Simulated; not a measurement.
# CH₄N₂O: a spread of methods and bases, part 2 of 2

Gaussian basis; the settings change from run to run. Earlier steps stand in the parts before.

## (7) B2PLYP/def2-TZVPD

Options: charge +1, multiplicity 2, atoms shaken by 0.15 Å, high accuracy.

Input file in.yaml:

```yaml
crystal:
  periodic: [false, false, false]
  atoms:
    - {symbol: N, position_ang: [0.048311, 1.249222, -0.025967]}
    - {symbol: C, position_ang: [-0.252141, -0.043233, -0.540412]}
    - {symbol: N, position_ang: [0.221437, -1.163662, 0.495772]}
    - {symbol: O, position_ang: [-0.705114, -0.504118, -1.487535]}
    - {symbol: H, position_ang: [-1.031565, 1.616188, -0.815684]}
    - {symbol: H, position_ang: [-0.002377, 1.599840, 0.834613]}
    - {symbol: H, position_ang: [0.420924, -1.902885, 0.532795]}
    - {symbol: H, position_ang: [1.043016, -0.583039, 1.217279]}
basis:
  gaussian: {orbitals: def2-TZVPD}
total_charge: 1
magnetization: {spin_polarized: true, initial_magnetization: 1}
hamiltonian: {xc: {name: B2PLYP}}
accuracy: high
output: {forces: true}
```

The run is started by

```console
$ dft run in.yaml --threads 4 --pin off --events-out ev --progress --plain --max-ram 10444MiB
```

Log:

```text
Functional definition: B2PLYP
  name "B2PLYP"
  cite "Grimme, J. Chem. Phys. 124, 034108 (2006) doi:10.1063/1.2148954"
  cite "Becke, Phys. Rev. A 38, 3098 (1988) doi:10.1103/PhysRevA.38.3098"
  cite "Lee, Yang & Parr, Phys. Rev. B 37, 785 (1988) doi:10.1103/PhysRevB.37.785"
  parameter a = 0.53
  parameter c = 0.27
  exchange = (1 - a)*b88_x + a*exact_x
  correlation = (1 - c)*lyp_c + c*(mp2_os + mp2_ss)
3138 factors; integrals over basis functions are off by at most 3.8e-9 eV
mean field evaluation 1: about -6093.8740 eV, gradient 5.3e1 eV
mean field evaluation 2: about -6093.9419 eV, gradient 5.3e1 eV
mean field evaluation 4: about -6103.8929 eV, gradient 1.2e1 eV
mean field evaluation 8: about -6104.6266 eV, gradient 5.3e-1 eV
mean field evaluation 16: about -6104.6498 eV, gradient 2.4e-2 eV
mean field evaluation 32: about -6104.6498 eV, gradient 5.0e-6 eV
mean field -6104.64980914 eV, -224.3417426056 hartree, gradient 7.2e-8 eV, S^2 0.763064; 0 other end points of the search recorded, 0 dependent functions left out
4 core orbitals not correlated: weight in the atoms' cores, before any rotation towards them, 1.000 or more for the frozen orbitals, at most 0.000 for the correlated occupied ones
reference -6104.64983472 eV, -224.3417435458 hartree; 12, 11 occupied and 171, 172 virtual orbitals, 3138 factors
second order -25.69101300 eV of doubles, -0.00000000 eV of singles
the calculation of the forces begins
Total energy: -6111.58640823 eV, -224.5966579205 hartree
Atom 0 at     0.048311     1.249222    -0.025967 Å, force    -5.121695    -2.964018   -10.578297 eV/Å
Atom 1 at    -0.252141    -0.043233    -0.540412 Å, force     1.490269     1.256375     4.971940 eV/Å
Atom 2 at     0.221437    -1.163662     0.495772 Å, force    -1.664108    29.032503     2.893306 eV/Å
Atom 3 at    -0.705114    -0.504118    -1.487535 Å, force    -1.016891    -0.359031    -3.108912 eV/Å
Atom 4 at    -1.031565     1.616188    -0.815684 Å, force     4.156728     0.191940     3.106674 eV/Å
Atom 5 at    -0.002377     1.599840     0.834613 Å, force    -0.558567     1.066969     4.800629 eV/Å
Atom 6 at     0.420924    -1.902885     0.532795 Å, force     5.723910   -25.866109     0.212748 eV/Å
Atom 7 at     1.043016    -0.583039     1.217279 Å, force    -3.009647    -2.358628    -2.298088 eV/Å
Dipole moment:     0.262077    -0.058848     0.928913 e Å
```

It took 47 s on 4 threads of Arm Neoverse V1, shared host; peak memory 1.4 GiB.

Largest force 29.224 eV/Å, ⟨S²⟩ 0.763.

## (8) r2SCAN/aug-cc-pVTZ

Input file in.yaml:

```yaml
crystal:
  periodic: [false, false, false]
  atoms:
    - {symbol: N, position_ang: [-0.079329, 1.146118, -0.242937]}
    - {symbol: C, position_ang: [-0.230558, -0.213150, -0.398266]}
    - {symbol: N, position_ang: [0.337163, -0.960565, 0.608545]}
    - {symbol: O, position_ang: [-0.812219, -0.708162, -1.338490]}
    - {symbol: H, position_ang: [-0.658083, 1.686094, -0.863814]}
    - {symbol: H, position_ang: [0.007210, 1.513699, 0.689495]}
    - {symbol: H, position_ang: [0.398083, -1.941197, 0.392517]}
    - {symbol: H, position_ang: [1.129833, -0.579939, 1.097249]}
basis:
  gaussian: {orbitals: aug-cc-pVTZ}
hamiltonian: {xc: {name: r2SCAN}}
output: {forces: true}
```

The command is unchanged.

Log:

```text
Functional definition: r2SCAN
  name "r2SCAN"
  cite "Furness, Kaplan, Ning, Perdew & Sun, J. Phys. Chem. Lett. 11, 8208 (2020) doi:10.1021/acs.jpclett.0c02405"
  cite "Furness, Kaplan, Ning, Perdew & Sun, J. Phys. Chem. Lett. 11, 9248 (2020) doi:10.1021/acs.jpclett.0c03077"
  parent r2scan
  parameter k0 = 0.174
  parameter k1 = 0.065
  parameter a1 = 4.9479
  exchange = r2scan_x(k0 = k0, k1 = k1, a1 = a1)
  correlation = r2scan_c
1082 factors; their error is unknown
mean field evaluation 1: about -6117.4673 eV, gradient 8.2e1 eV
mean field evaluation 2: about -6097.6065 eV, gradient 1.2e2 eV
mean field evaluation 4: about -6129.0473 eV, gradient 1.4e1 eV
mean field evaluation 8: about -6129.3860 eV, gradient 2.1e-1 eV
mean field evaluation 16: about -6129.3491 eV, gradient 1.7e-4 eV
mean field -6129.34912988 eV, -225.2494259011 hartree, gradient 1.8e-5 eV, S^2 0.000000; 0 other end points of the search recorded, 0 dependent functions left out
the calculation of the forces begins
reference -6129.34914808 eV, -225.2494265697 hartree; 16, 16 occupied and 260, 260 virtual orbitals, 1082 factors
Total energy: -6129.34914808 eV, -225.2494265697 hartree
Atom 0 at    -0.079329     1.146118    -0.242937 Å, force     0.052649     0.214988     0.005110 eV/Å
Atom 1 at    -0.230558    -0.213150    -0.398266 Å, force     0.103350     0.087929     0.167010 eV/Å
Atom 2 at     0.337163    -0.960565     0.608545 Å, force     0.059765    -0.119268     0.176678 eV/Å
Atom 3 at    -0.812219    -0.708162    -1.338490 Å, force    -0.253462    -0.215687    -0.409606 eV/Å
Atom 4 at    -0.658083     1.686094    -0.863814 Å, force    -0.020005     0.017594     0.003224 eV/Å
Atom 5 at     0.007210     1.513699     0.689495 Å, force     0.007386     0.030252     0.029879 eV/Å
Atom 6 at     0.398083    -1.941197     0.392517 Å, force     0.020165    -0.017481    -0.003151 eV/Å
Atom 7 at     1.129833    -0.579939     1.097249 Å, force     0.030152     0.001674     0.030855 eV/Å
Dipole moment:     0.378353     0.321989     0.611611 e Å
```

It took 4.4 s on 4 threads of Arm Neoverse V1, shared host; peak memory 0.35 GiB.

Largest force 0.528 eV/Å, dipole 3.78 D.

## (9) wB97/def2-TZVPD

This run has charge -1, multiplicity 2, atoms shaken by 0.08 Å, a point charge of 0.50 e beside it.

Input file in.yaml:

```yaml
crystal:
  periodic: [false, false, false]
  atoms:
    - {symbol: N, position_ang: [-0.271969, 1.070332, -0.367167]}
    - {symbol: C, position_ang: [-0.263076, -0.243570, -0.349802]}
    - {symbol: N, position_ang: [0.531986, -0.932625, 0.576837]}
    - {symbol: O, position_ang: [-0.792027, -0.735973, -1.392301]}
    - {symbol: H, position_ang: [-0.694017, 1.727598, -0.799023]}
    - {symbol: H, position_ang: [0.013158, 1.492063, 0.710839]}
    - {symbol: H, position_ang: [0.441785, -2.066803, 0.325953]}
    - {symbol: H, position_ang: [1.103718, -0.529545, 1.060971]}
basis:
  gaussian: {orbitals: def2-TZVPD, point_charges: [{charge: 0.50, position_ang: [5.880, 0.244, -0.111]}]}
total_charge: -1
magnetization: {spin_polarized: true, initial_magnetization: 1}
hamiltonian: {xc: {name: wB97}}
```

Same command.

Log:

```text
Functional definition: wB97
  name "wB97"
  cite "Chai & Head-Gordon, J. Chem. Phys. 128, 084106 (2008) doi:10.1063/1.2834918"
  cite "Becke, J. Chem. Phys. 107, 8554 (1997) doi:10.1063/1.475007"
  parameter omega = 0.4/bohr
  parameter cx1 = 1.13116
  parameter cx2 = -2.74915
  parameter cx3 = 12.0900
  parameter cx4 = -5.71642
  parameter css1 = -2.55352
  parameter css2 = 11.8926
  parameter css3 = -26.9452
  parameter css4 = 17.0927
  parameter cos1 = 3.99051
  parameter cos2 = -17.0066
  parameter cos3 = 1.07292
  parameter cos4 = 8.88211
  # The coefficients of nought are those of the uniform gas.
  exchange = spin_sum(e_x_unif_sr(omega)*poly(b97_u_x, 1, cx1, cx2, cx3, cx4)) + exact_x_lr(omega)
  correlation = spin_sum(e_c_pw_same_spin*poly(b97_u_same, 1, css1, css2, css3, css4))
      + integral(e_c_pw_opposite_spin*poly(b97_u_opposite, 1, cos1, cos2, cos3, cos4))
920 factors; their error is unknown
419 factors; integrals over basis functions are off by at most 3.9e-5 eV
mean field evaluation 1: about -6124.5810 eV, gradient 3.1e1 eV
mean field evaluation 2: about -6125.2267 eV, gradient 3.2e1 eV
mean field evaluation 4: about -6128.4425 eV, gradient 2.3e0 eV
mean field evaluation 8: about -6128.5379 eV, gradient 1.8e-1 eV
mean field evaluation 16: about -6128.4824 eV, gradient 7.2e-3 eV
mean field evaluation 32: about -6128.4822 eV, gradient 9.0e-5 eV
a density is far from that of the atoms, so the factors are made again for it
1327 factors; integrals over basis functions are off by at most 1.0e-3 eV
431 factors; integrals over basis functions are off by at most 3.4e-5 eV
mean field -6128.48198322 eV, -225.2175588489 hartree, gradient 4.9e-5 eV, S^2 0.751611; 0 other end points of the search recorded, 0 dependent functions left out
reference -6128.48198700 eV, -225.2175589881 hartree; 17, 16 occupied and 170, 171 virtual orbitals, 1327 factors
Total energy: -6128.48198700 eV, -225.2175589881 hartree
```

Run time: 26 s. Hardware: 4 threads of Arm Neoverse V1, shared host; peak memory 0.65 GiB.

⟨S²⟩ 0.752.

## (10) PBE-QIDH/def2-SVP

This run has atoms shaken by 0.03 Å, the search for lower states set to full.

Input file in.yaml:

```yaml
crystal:
  periodic: [false, false, false]
  atoms:
    - {symbol: N, position_ang: [-0.096205, 1.161669, -0.238715]}
    - {symbol: C, position_ang: [-0.245300, -0.215358, -0.406220]}
    - {symbol: N, position_ang: [0.363604, -0.985128, 0.647653]}
    - {symbol: O, position_ang: [-0.813001, -0.742297, -1.344308]}
    - {symbol: H, position_ang: [-0.664351, 1.676510, -0.843049]}
    - {symbol: H, position_ang: [0.019169, 1.516031, 0.645805]}
    - {symbol: H, position_ang: [0.402447, -1.947705, 0.406567]}
    - {symbol: H, position_ang: [1.146709, -0.600785, 1.119730]}
basis:
  gaussian: {orbitals: def2-SVP}
hamiltonian: {xc: {name: PBE-QIDH}}
scf: {lower_state_search: full}
```

Launched as before.

Log:

```text
Functional definition: PBE-QIDH
  name "PBE-QIDH"
  cite "Brémond, Sancho-García, Pérez-Jiménez & Adamo, J. Chem. Phys. 141, 031101 (2014) doi:10.1063/1.4890314"
  cite "Perdew, Burke & Ernzerhof, Phys. Rev. Lett. 77, 3865 (1996) doi:10.1103/PhysRevLett.77.3865"
  parameter a = 3^(-1/3)
  parameter c = 1/3
  exchange = (1 - a)*pbe_x + a*exact_x
  correlation = (1 - c)*pbe_c + c*(mp2_os + mp2_ss)
768 factors; integrals over basis functions are off by at most 1.4e-3 eV
mean field evaluation 1: about -6105.0049 eV, gradient 4.8e1 eV
mean field evaluation 2: about -6105.0058 eV, gradient 4.8e1 eV
mean field evaluation 4: about -6109.2384 eV, gradient 6.0e0 eV
mean field evaluation 8: about -6109.3097 eV, gradient 3.5e-1 eV
mean field evaluation 16: about -6109.3103 eV, gradient 3.3e-5 eV
mean field -6109.31026638 eV, -224.5130112501 hartree, gradient 1.8e-6 eV, S^2 0.000000; 0 other end points of the search recorded, 0 dependent functions left out
4 core orbitals not correlated: weight in the atoms' cores, before any rotation towards them, 1.000 or more for the frozen orbitals, at most 0.000 for the correlated occupied ones
reference -6109.31027314 eV, -224.5130114986 hartree; 12, 12 occupied and 60, 60 virtual orbitals, 768 factors
second order -19.84011368 eV of doubles, -0.00000000 eV of singles
Total energy: -6115.92364436 eV, -224.7560484084 hartree
```

Run time: 0.85 s. Hardware: 4 threads of Arm Neoverse V1, shared host.

## (11) All runs side by side

```
              level  charge  multiplicity               geometry  functions  energy (eV)    time
revPBE/ANO-RCC-VTZP       0             1   scaled, point charge        176    -6127.383   2.1 s
       wPBEh/STO-3G       0             1  relaxed, point charge         24    -6041.680  0.45 s
        BLYP/6-31G*       0             1                relaxed         68    -6127.819  0.55 s
  SPW92/aug-cc-pVTZ       0             1                 shaken        276    -6082.009   1.6 s
      HSE06/cc-pVDZ       0             1                relaxed         76    -6123.261   1.6 s
  B2PLYP/def2-TZVPD       1             2                 shaken        187    -6111.586    47 s
 r2SCAN/aug-cc-pVTZ       0             1                relaxed        276    -6129.349   4.4 s
    wB97/def2-TZVPD      -1             2   shaken, point charge        187    -6128.482    26 s
  PBE-QIDH/def2-SVP       0             1                 shaken         76    -6115.924  0.85 s
```

## (12) What came out

What follows sums up all 2 parts.

| quantity | value |
| --- | --- |
| runs | 9 |
| quickest | wPBEh/STO-3G, 0.45 s |
| slowest | B2PLYP/def2-TZVPD, 47 s |
| spread of total energies, same state and geometry | 6.1 eV |

**Reading.** B2PLYP/def2-TZVPD took 103 times as long as wPBEh/STO-3G. The jobs differ in tasks and options as well as level. The totals spread over 6 eV; they can't be compared across methods or bases. At the PBE0-D4/def2-TZVP geometry and in the same state, runs without warnings or point charges leave forces up to 0.53 eV/Å (r2SCAN/aug-cc-pVTZ), against 8.2 eV/Å where the atoms were moved.
